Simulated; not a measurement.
# SiP₂+ (doublet): correlated methods under varied settings

Aim: run SiP₂+ (doublet) at one geometry under a spread of methods and options, and see what each costs and gives.

Method: the settings change from run to run; program: unnamed code, Gaussian basis.

14 further runs of the same task are left out: 9 that didn't finish, 5 set aside as unsound or not needed.

## (1) The geometry

The geometry is a PBE0/def2-TZVP stationary point (not a proven minimum) of the parent state, kept for this charge and spin.

3 atoms, charge 1, spin multiplicity 2.

Atoms are counted from 1 here; the program's logs count them from 0.

Bond lengths: P1–Si2 2.037 Å, Si2–P3 2.037 Å. Angles: P1–Si2–P3 180.0°.

## (2) BCCD on UHF/def2-SVP

File in.yaml:

```yaml
crystal:
  periodic: [false, false, false]
  atoms:
    - {symbol: P, position_ang: [0.000000, 0.000000, 2.037300]}
    - {symbol: Si, position_ang: [0.000000, 0.000000, 0.000000]}
    - {symbol: P, position_ang: [0.000000, 0.000000, -2.037300]}
basis:
  gaussian: {orbitals: def2-SVP}
total_charge: 1
magnetization: {spin_polarized: true, initial_magnetization: 1}
correlation: {method: bccd, electrons: outside_noble_gas}
```

On the command line:

```
> dft run in.yaml --threads 1 --pin off --events-out ev --progress --plain --max-ram 2393MiB
```

Standard output, shortened:

```text
Functional definition: HF
  name "HF"
  cite "Fock, Z. Phys. 61, 126 (1930) doi:10.1007/BF01340294"
  parent pbe
[...]
482 factors; integrals over basis functions are off by at most 9.3e-4 eV
[...]
mean field -26387.85426959 eV, -969.7357580776 hartree, gradient 1.8e-6 eV, S^2 1.990529; 14 other end points of the search recorded, 0 dependent functions left out
determinant -26387.85426959 eV, -969.7357580776 hartree, with singles and doubles -26395.39587916 eV, -970.0129071171 hartree
determinant -26387.40340755 eV, -969.7191892029 hartree, with singles and doubles -26394.78742977 eV, -969.9905470147 hartree
determinant -26385.40870865 eV, -969.6458853705 hartree, with singles and doubles -26394.11813233 eV, -969.9659507871 hartree
15 core orbitals not correlated: weight in the atoms' cores, before any rotation towards them, 1.000 or more for the frozen orbitals, at most 0.000 for the correlated occupied ones
reference -26387.85426959 eV, -969.7357580776 hartree; 7, 6 occupied and 32, 33 virtual orbitals, 482 factors
second order -6.05455398 eV of doubles, -0.00000000 eV of singles
cycle   1  -7.49950508 eV  change    4.2e-2 eV  update   4.0e-2
[...]
cycle  19  -7.49016895 eV  change    1.1e-5 eV  update   1.0e-5
WARN: the results are in doubt because among natural orbitals full CI differs from the method by -0.190 eV
Total energy: -26395.34443855 eV, -970.0110167096 hartree
In doubt: among natural orbitals full CI differs from the method by -0.190 eV
```

Wall time 18 s (1 thread of Arm Neoverse V1, shared host).

From the report: ⟨S²⟩ of the determinant 1.991 (pure doublet: 0.75); correlation -7.4902 eV; largest double amplitude 0.11. The determinant is far from a pure spin state, so its energy mixes those of several spin states (harmless only where they are near-degenerate, as at dissociation). Mind the lines of doubt at the end of the log.

## (3) BCCD(T) on ROHF/6-31G*

File in.yaml:

```yaml
crystal:
  periodic: [false, false, false]
  atoms:
    - {symbol: P, position_ang: [0.000000, 0.000000, 2.037300]}
    - {symbol: Si, position_ang: [0.000000, 0.000000, 0.000000]}
    - {symbol: P, position_ang: [0.000000, 0.000000, -2.037300]}
basis:
  gaussian: {orbitals: "6-31G*"}
total_charge: 1
magnetization: {spin_polarized: false, initial_magnetization: 1}
correlation: {method: bccd_t, electrons: valence}
scf: {omitted_lower_state_checks: [cluster_reference]}
output: {forces: true}
```

The command is unchanged.

Standard output, shortened:

```text
Functional definition: HF
  name "HF"
  cite "Fock, Z. Phys. 61, 126 (1930) doi:10.1007/BF01340294"
  parent pbe
[...]
499 factors; integrals over basis functions are off by at most 6.2e-4 eV
[...]
mean field -26393.39849716 eV, -969.9395046825 hartree, gradient 2.0e-6 eV, S^2 0.750000; 12 other end points of the search recorded, 0 dependent functions left out
15 core orbitals not correlated: weight in the atoms' cores, before any rotation towards them, 1.000 or more for the frozen orbitals, at most 0.000 for the correlated occupied ones
reference -26393.39849716 eV, -969.9395046825 hartree; 7, 6 occupied and 35, 36 virtual orbitals, 499 factors
second order -7.05167303 eV of doubles, -0.06052621 eV of singles
cycle   1  -7.76753299 eV  change   -6.5e-1 eV  update   1.7e-1
[...]
cycle  33  -8.61264234 eV  change    7.8e-7 eV  update   5.2e-7
perturbative correction -0.58226433 eV, -0.0213978193 hartree
WARN: the results are in doubt because among natural orbitals full CI differs from the method by -0.151 eV
[...]
WARN: the results are in doubt because the forces break the atoms' symmetry
Total energy: -26402.59340382 eV, -970.2774112699 hartree
Atom 0 at     0.000000     0.000000     2.037300 Å, force     0.000000    -0.000000     1.246846 eV/Å
Atom 1 at     0.000000     0.000000     0.000000 Å, force    -0.000000    -0.000000     0.384573 eV/Å
Atom 2 at     0.000000     0.000000    -2.037300 Å, force     0.000000    -0.000000    -1.631419 eV/Å
Dipole moment:    -0.000000    -0.000000    -0.000982 e Å
In doubt: the forces break the atoms' symmetry
In doubt: among natural orbitals full CI differs from the method by -0.151 eV
Checks for a lower state left out: cluster_reference
```

Run time: 13 s. Hardware: 1 thread of Arm Neoverse V1, shared host.

From the report: correlation -9.1949 eV; largest double amplitude 0.11. The program marks this result as in doubt; its last lines say why.

## (4) NEVPT2(3,6)/cc-pVDZ

File in.yaml:

```yaml
crystal:
  periodic: [false, false, false]
  atoms:
    - {symbol: P, position_ang: [0.000000, 0.000000, 2.037300]}
    - {symbol: Si, position_ang: [0.000000, 0.000000, 0.000000]}
    - {symbol: P, position_ang: [0.000000, 0.000000, -2.037300]}
basis:
  gaussian: {orbitals: cc-pVDZ}
total_charge: 1
magnetization: {spin_polarized: false, initial_magnetization: 1}
correlation: {method: sc_nevpt2, electrons: valence, active_space: {window: {electrons: 3, orbitals: 6}}}
accuracy: high
```

Same command.

Standard output, shortened:

```text
Functional definition: HF
  name "HF"
  cite "Fock, Z. Phys. 61, 126 (1930) doi:10.1007/BF01340294"
  parent pbe
[...]
1067 factors; integrals over basis functions are off by at most 4.0e-9 eV
[...]
mean field -26395.06592840 eV, -970.0007816503 hartree, gradient 2.8e-8 eV, S^2 0.750000; 12 other end points of the search recorded, 0 dependent functions left out
reference -26394.46327792 eV, -969.9786346537 hartree; 22, 21 occupied and 32, 33 virtual orbitals, 1067 factors
state -26396.31126880 eV, -970.0465470661 hartree
state -26396.31126880 eV, -970.0465470661 hartree; corrected -26402.90515534 eV, -970.2888679267 hartree
Total energy: -26402.90515534 eV, -970.2888679267 hartree
```

Run time: 17 s. Hardware: 1 thread of Arm Neoverse V1, shared host.

From the report: 28 determinants; active occupations 1.66, 0.99, 0.33, 0.01, 0.01, 0.00.

## (5) CCSD on UHF/cc-pVDZ

File in.yaml:

```yaml
crystal:
  periodic: [false, false, false]
  atoms:
    - {symbol: P, position_ang: [0.000000, 0.000000, 2.037300]}
    - {symbol: Si, position_ang: [0.000000, 0.000000, 0.000000]}
    - {symbol: P, position_ang: [0.000000, 0.000000, -2.037300]}
basis:
  gaussian: {orbitals: cc-pVDZ}
total_charge: 1
magnetization: {spin_polarized: true, initial_magnetization: 1}
correlation: {method: ccsd, electrons: outside_noble_gas}
scf: {lower_state_search: light}
output: {forces: true}
```

The command is unchanged.

Standard output, shortened:

```text
Functional definition: HF
  name "HF"
  cite "Fock, Z. Phys. 61, 126 (1930) doi:10.1007/BF01340294"
  parent pbe
[...]
569 factors; integrals over basis functions are off by at most 7.6e-4 eV
[...]
mean field -26396.49740091 eV, -970.0533872948 hartree, gradient 2.3e-6 eV, S^2 1.993372; 18 other end points of the search recorded, 0 dependent functions left out
determinant -26396.49740091 eV, -970.0533872948 hartree, with singles and doubles -26404.06621456 eV, -970.3315360663 hartree
determinant -26396.05229638 eV, -970.0370300050 hartree, with singles and doubles -26403.46096871 eV, -970.3092936913 hartree
determinant -26394.37985680 eV, -969.9755689842 hartree, with singles and doubles -26402.44692863 eV, -970.2720284060 hartree
determinant -26393.78793821 eV, -969.9538163774 hartree, with singles and doubles -26402.24526814 eV, -970.2646175197 hartree
[...]
15 core orbitals not correlated: weight in the atoms' cores, before any rotation towards them, 1.000 or more for the frozen orbitals, at most 0.000 for the correlated occupied ones
reference -26396.49740091 eV, -970.0533872948 hartree; 7, 6 occupied and 32, 33 virtual orbitals, 569 factors
second order -6.08020911 eV of doubles, -0.00000000 eV of singles
cycle   1  -7.57122439 eV  change   -2.4e-3 eV  update   8.3e-3
[...]
cycle  19  -7.59640948 eV  change    3.7e-7 eV  update   5.0e-7
[...]
WARN: the results are in doubt because the forces break the atoms' symmetry
Total energy: -26404.09381039 eV, -970.3325501942 hartree
Atom 0 at     0.000000     0.000000     2.037300 Å, force     0.000000    -0.000000     1.397486 eV/Å
Atom 1 at     0.000000     0.000000     0.000000 Å, force    -0.000000     0.000000     0.959652 eV/Å
Atom 2 at     0.000000     0.000000    -2.037300 Å, force     0.000000    -0.000000    -2.357138 eV/Å
Dipole moment:    -0.000000     0.000000    -0.037215 e Å
In doubt: the forces break the atoms' symmetry
```

It took 28 s on 1 thread of Arm Neoverse V1, shared host.

From the report: ⟨S²⟩ of the determinant 1.993 (pure doublet: 0.75); correlation -7.5964 eV; T1 0.066; largest double amplitude 0.11. The determinant is far from a pure spin state, so its energy mixes those of several spin states (harmless only where they are near-degenerate, as at dissociation). Mind the lines of doubt at the end of the log.

## (6) BCCD(T) on UHF/def2-SVP

File in.yaml:

```yaml
crystal:
  periodic: [false, false, false]
  atoms:
    - {symbol: P, position_ang: [0.000000, 0.000000, 2.037300]}
    - {symbol: Si, position_ang: [0.000000, 0.000000, 0.000000]}
    - {symbol: P, position_ang: [0.000000, 0.000000, -2.037300]}
basis:
  gaussian: {orbitals: def2-SVP}
total_charge: 1
magnetization: {spin_polarized: true, initial_magnetization: 1}
correlation: {method: bccd_t, electrons: valence}
```

The command is unchanged.

Standard output, shortened:

```text
Functional definition: HF
  name "HF"
  cite "Fock, Z. Phys. 61, 126 (1930) doi:10.1007/BF01340294"
  parent pbe
[...]
482 factors; integrals over basis functions are off by at most 9.3e-4 eV
[...]
mean field -26387.85426959 eV, -969.7357580776 hartree, gradient 1.8e-6 eV, S^2 1.990529; 14 other end points of the search recorded, 0 dependent functions left out
determinant -26387.85426959 eV, -969.7357580776 hartree, with singles and doubles -26395.39587916 eV, -970.0129071171 hartree
determinant -26387.40340755 eV, -969.7191892029 hartree, with singles and doubles -26394.78742977 eV, -969.9905470147 hartree
determinant -26385.40870865 eV, -969.6458853705 hartree, with singles and doubles -26394.11813233 eV, -969.9659507871 hartree
15 core orbitals not correlated: weight in the atoms' cores, before any rotation towards them, 1.000 or more for the frozen orbitals, at most 0.000 for the correlated occupied ones
reference -26387.85426959 eV, -969.7357580776 hartree; 7, 6 occupied and 32, 33 virtual orbitals, 482 factors
second order -6.05455398 eV of doubles, -0.00000000 eV of singles
cycle   1  -7.49950508 eV  change    4.2e-2 eV  update   4.0e-2
[...]
cycle  19  -7.49016895 eV  change    1.1e-5 eV  update   1.0e-5
perturbative correction -0.58690427 eV, -0.0215683342 hartree
WARN: the results are in doubt because among natural orbitals full CI differs from the method by -0.109 eV
Total energy: -26395.93134282 eV, -970.0325850438 hartree
In doubt: among natural orbitals full CI differs from the method by -0.109 eV
```

It took 19 s on 1 thread of Arm Neoverse V1, shared host.

From the report: ⟨S²⟩ of the determinant 1.991 (pure doublet: 0.75); correlation -8.0771 eV; largest double amplitude 0.11. The determinant is far from a pure spin state, so its energy mixes those of several spin states (harmless only where they are near-degenerate, as at dissociation). The program marks this result as in doubt; its last lines say why.

## (7) CCSD(T) on ROHF/cc-pVDZ

File in.yaml:

```yaml
crystal:
  periodic: [false, false, false]
  atoms:
    - {symbol: P, position_ang: [0.000000, 0.000000, 2.037300]}
    - {symbol: Si, position_ang: [0.000000, 0.000000, 0.000000]}
    - {symbol: P, position_ang: [0.000000, 0.000000, -2.037300]}
basis:
  gaussian: {orbitals: cc-pVDZ}
total_charge: 1
magnetization: {spin_polarized: false, initial_magnetization: 1}
correlation: {method: ccsd_t, electrons: outside_noble_gas}
accuracy: high
output: {forces: true}
```

Same command.

Standard output, shortened:

```text
Functional definition: HF
  name "HF"
  cite "Fock, Z. Phys. 61, 126 (1930) doi:10.1007/BF01340294"
  parent pbe
[...]
1067 factors; integrals over basis functions are off by at most 4.0e-9 eV
[...]
mean field -26395.06592840 eV, -970.0007816503 hartree, gradient 2.8e-8 eV, S^2 0.750000; 16 other end points of the search recorded, 0 dependent functions left out
[...]
determinant -26395.06592840 eV, -970.0007816503 hartree, with singles and doubles -26403.83910562 eV, -970.3231899668 hartree
determinant -26394.46327792 eV, -969.9786346537 hartree, with singles and doubles -26403.82533639 eV, -970.3226839569 hartree
determinant -26394.31240231 eV, -969.9730900773 hartree, with singles and doubles -26402.44538275 eV, -970.2719715958 hartree
determinant -26392.81315170 eV, -969.9179936336 hartree, with singles and doubles -26402.33166153 eV, -970.2677924180 hartree
[...]
reference -26394.46327792 eV, -969.9786346537 hartree; 7, 6 occupied and 32, 33 virtual orbitals, 1067 factors
second order -8.91977389 eV of doubles, -0.17452832 eV of singles
cycle   1  -8.65054323 eV  change   -6.5e-1 eV  update   1.4e-1
[...]
cycle  27  -9.36742694 eV  change  -3.5e-10 eV  update   1.1e-9
perturbative correction -0.85649567 eV, -0.0314756353 hartree
WARN: the results are in doubt because among natural orbitals full CI differs from the method by -0.110 eV
[...]
Total energy: -26404.68720053 eV, -970.3543568797 hartree
Atom 0 at     0.000000     0.000000     2.037300 Å, force     0.000000    -0.000000     1.839312 eV/Å
Atom 1 at     0.000000     0.000000     0.000000 Å, force    -0.000000     0.000000     0.000000 eV/Å
Atom 2 at     0.000000     0.000000    -2.037300 Å, force    -0.000000     0.000000    -1.839312 eV/Å
Dipole moment:     0.000000     0.000000    -0.000000 e Å
In doubt: among natural orbitals full CI differs from the method by -0.110 eV
```

Run time: 41 s. Hardware: 1 thread of Arm Neoverse V1, shared host; peak memory 0.26 GiB.

From the report: correlation -10.2239 eV; T1 0.042; largest double amplitude 0.21. The program marks this result as in doubt; its last lines say why.

## (8) BCCD(T) on ROHF/6-31G

File in.yaml:

```yaml
crystal:
  periodic: [false, false, false]
  atoms:
    - {symbol: P, position_ang: [0.000000, 0.000000, 2.037300]}
    - {symbol: Si, position_ang: [0.000000, 0.000000, 0.000000]}
    - {symbol: P, position_ang: [0.000000, 0.000000, -2.037300]}
basis:
  gaussian: {orbitals: 6-31G}
total_charge: 1
magnetization: {spin_polarized: false, initial_magnetization: 1}
correlation: {method: bccd_t, electrons: outside_noble_gas, diis_vectors: 2}
scf: {lower_state_search: light}
```

The command is unchanged.

Standard output, shortened:

```text
Functional definition: HF
  name "HF"
  cite "Fock, Z. Phys. 61, 126 (1930) doi:10.1007/BF01340294"
  parent pbe
[...]
420 factors; integrals over basis functions are off by at most 1.1e-4 eV
[...]
mean field -26391.38296615 eV, -969.8654352842 hartree, gradient 1.4e-6 eV, S^2 0.750000; 14 other end points of the search recorded, 0 dependent functions left out
[...]
determinant -26391.38296615 eV, -969.8654352842 hartree, with singles and doubles -26396.51598094 eV, -970.0540700982 hartree
determinant -26390.98258205 eV, -969.8507214400 hartree, with singles and doubles -26396.47792007 eV, -970.0526713871 hartree
determinant -26390.41062305 eV, -969.8297023342 hartree, with singles and doubles -26394.63423058 eV, -969.9849170481 hartree
determinant -26388.97076807 eV, -969.7767886398 hartree, with singles and doubles -26394.74373037 eV, -969.9889410911 hartree
[...]
determinant -26391.38296615 eV, -969.8654352842 hartree, with singles and doubles -26396.55080162 eV, -970.0553497348 hartree
determinant -26390.98258205 eV, -969.8507214400 hartree, with singles and doubles -26396.48330357 eV, -970.0528692273 hartree
unrestricted determinant -26392.55799763 eV, -969.9086168945 hartree, S^2 1.9534
15 core orbitals not correlated: weight in the atoms' cores, before any rotation towards them, 1.000 or more for the frozen orbitals, at most 0.000 for the correlated occupied ones
reference -26390.98258205 eV, -969.8507214400 hartree; 7, 6 occupied and 17, 18 virtual orbitals, 420 factors
second order -5.34785481 eV of doubles, -0.18599515 eV of singles
cycle   1  -5.46065508 eV  change    4.0e-2 eV  update   1.7e-2
[...]
cycle  15  -5.48610262 eV  change   -2.3e-6 eV  update   7.1e-6
perturbative correction -0.47725783 eV, -0.0175389018 hartree
WARN: the results are in doubt because among natural orbitals full CI differs from the method by -0.115 eV
Total energy: -26396.94594250 eV, -970.0698708944 hartree
In doubt: among natural orbitals full CI differs from the method by -0.115 eV
```

Wall time 8 s (1 thread of Arm Neoverse V1, shared host).

From the report: correlation -5.9634 eV; largest double amplitude 0.20. The program marks this result as in doubt; its last lines say why.

## (9) BCCD(T)/cc-pVDZ

File in.yaml:

```yaml
crystal:
  periodic: [false, false, false]
  atoms:
    - {symbol: P, position_ang: [0.000000, 0.000000, 2.037300]}
    - {symbol: Si, position_ang: [0.000000, 0.000000, 0.000000]}
    - {symbol: P, position_ang: [0.000000, 0.000000, -2.037300]}
basis:
  gaussian: {orbitals: cc-pVDZ}
total_charge: 1
magnetization: {spin_polarized: false, initial_magnetization: 1}
hamiltonian: {xc: {name: B3LYP}}
correlation: {method: bccd_t, electrons: outside_noble_gas}
```

Same command.

Standard output, shortened:

```text
Functional definition: B3LYP
  name "B3LYP"
  cite "Stephens, Devlin, Chabalowski & Frisch, J. Phys. Chem. 98, 11623 (1994) doi:10.1021/j100096a001"
  cite "Becke, Phys. Rev. A 38, 3098 (1988) doi:10.1103/PhysRevA.38.3098"
  cite "Lee, Yang & Parr, Phys. Rev. B 37, 785 (1988) doi:10.1103/PhysRevB.37.785"
  cite "Vosko, Wilk & Nusair, Can. J. Phys. 58, 1200 (1980) doi:10.1139/p80-159"
[...]
569 factors; integrals over basis functions are off by at most 7.6e-4 eV
[...]
mean field -26444.83423873 eV, -971.8297333210 hartree, gradient 4.0e-7 eV, S^2 0.750000; 6 other end points of the search recorded, 0 dependent functions left out
[...]
unrestricted determinant -26396.49740090 eV, -970.0533872944 hartree, S^2 1.9934
15 core orbitals not correlated: weight in the atoms' cores, before any rotation towards them, 1.000 or more for the frozen orbitals, at most 0.000 for the correlated occupied ones
reference -26393.87012209 eV, -969.9568365789 hartree; 7, 6 occupied and 32, 33 virtual orbitals, 569 factors
second order -9.91898804 eV of doubles, -0.51610837 eV of singles
cycle   1  -9.11250391 eV  change    1.3e-1 eV  update   1.5e-1
[...]
cycle  14  -9.80169794 eV  change    6.8e-7 eV  update   3.9e-6
perturbative correction -0.87603028 eV, -0.0321935189 hartree
WARN: the results are in doubt because among natural orbitals full CI differs from the method by -0.112 eV
Total energy: -26404.54785030 eV, -970.3492358532 hartree
In doubt: among natural orbitals full CI differs from the method by -0.112 eV
```

Wall time 9.5 s (1 thread of Arm Neoverse V1, shared host).

From the report: correlation -10.6777 eV; largest double amplitude 0.22. Mind the lines of doubt at the end of the log.

## (10) HF/def2-mTZVP

File in.yaml:

```yaml
crystal:
  periodic: [false, false, false]
  atoms:
    - {symbol: P, position_ang: [0.000000, 0.000000, 2.037300]}
    - {symbol: Si, position_ang: [0.000000, 0.000000, 0.000000]}
    - {symbol: P, position_ang: [0.000000, 0.000000, -2.037300]}
basis:
  gaussian: {orbitals: def2-mTZVP}
total_charge: 1
magnetization: {spin_polarized: true, initial_magnetization: 1}
hamiltonian: {xc: hf}
output: {orbitals: {seedname: orbitals}}
```

Same command.

Standard output, shortened:

```text
Functional definition: HF
  name "HF"
  cite "Fock, Z. Phys. 61, 126 (1930) doi:10.1007/BF01340294"
  parent pbe
[...]
527 factors; integrals over basis functions are off by at most 1.3e-3 eV
[...]
mean field -26396.27132259 eV, -970.0450790699 hartree, gradient 3.2e-5 eV, S^2 2.004786; 8 other end points of the search recorded, 0 dependent functions left out
reference -26396.27132259 eV, -970.0450790699 hartree; 22, 21 occupied and 44, 45 virtual orbitals, 527 factors
Total energy: -26396.27132259 eV, -970.0450790699 hartree
```

It took 7 s on 1 thread of Arm Neoverse V1, shared host.

From the report: ⟨S²⟩ of the determinant 2.005 (pure doublet: 0.75). The determinant is far from a pure spin state, so its energy mixes those of several spin states (harmless only where they are near-degenerate, as at dissociation).

## (11) The runs in one table

 † marks a result that the program doubts.

| level | correlated | functions | energy (eV) | time |
| --- | --- | --- | --- | --- |
| BCCD on UHF/def2-SVP † | outside noble gas | 54 | -26395.3444 | 18 s |
| BCCD(T) on ROHF/6-31G* † | valence | 57 | -26402.5934 | 13 s |
| NEVPT2(3,6)/cc-pVDZ | valence | 54 | -26402.9052 | 17 s |
| CCSD on UHF/cc-pVDZ † | outside noble gas | 54 | -26404.0938 | 28 s |
| BCCD(T) on UHF/def2-SVP † | valence | 54 | -26395.9313 | 19 s |
| CCSD(T) on ROHF/cc-pVDZ † | outside noble gas | 54 | -26404.6872 | 41 s |
| BCCD(T) on ROHF/6-31G † | outside noble gas | 39 | -26396.9459 | 8 s |
| BCCD(T)/cc-pVDZ (on B3LYP orbitals) † | outside noble gas | 54 | -26404.5479 | 9.5 s |
| HF/def2-mTZVP |  | 66 | -26396.2713 | 7 s |

## (12) Summary of results

| quantity | value |
| --- | --- |
| runs | 9 |
| quickest | HF/def2-mTZVP, 7 s |
| slowest | CCSD(T) on ROHF/cc-pVDZ †, 41 s |

In words: Total energies in different bases, with other cores or another treatment of relativity can't be set against each other. CCSD(T) on ROHF/cc-pVDZ † took 6 times as long as HF/def2-mTZVP; the jobs differ in more than the method.
